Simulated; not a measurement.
Q: V (bcc (W type), space group No. 229) is relaxed with the unnamed program at the PBE level (PAW). What lattice parameters of the conventional cell result?

A: a = 2.997 Å.

Measured, for comparison: a (Å) 3.021 [static lattice; 0 K; as given in Daniel Mejia-Rodriguez, S. B. Trickey, Physical review. B. (2018), arXiv:1807.09216] against 2.997. The calculation is for a static lattice.

Space group Im-3m (bcc (W type)). The PBE relaxation kept the symmetry of its start. The workflow began spin-polarised and lost its moments.

Potentials: the earlier of the program's two PAW sets.
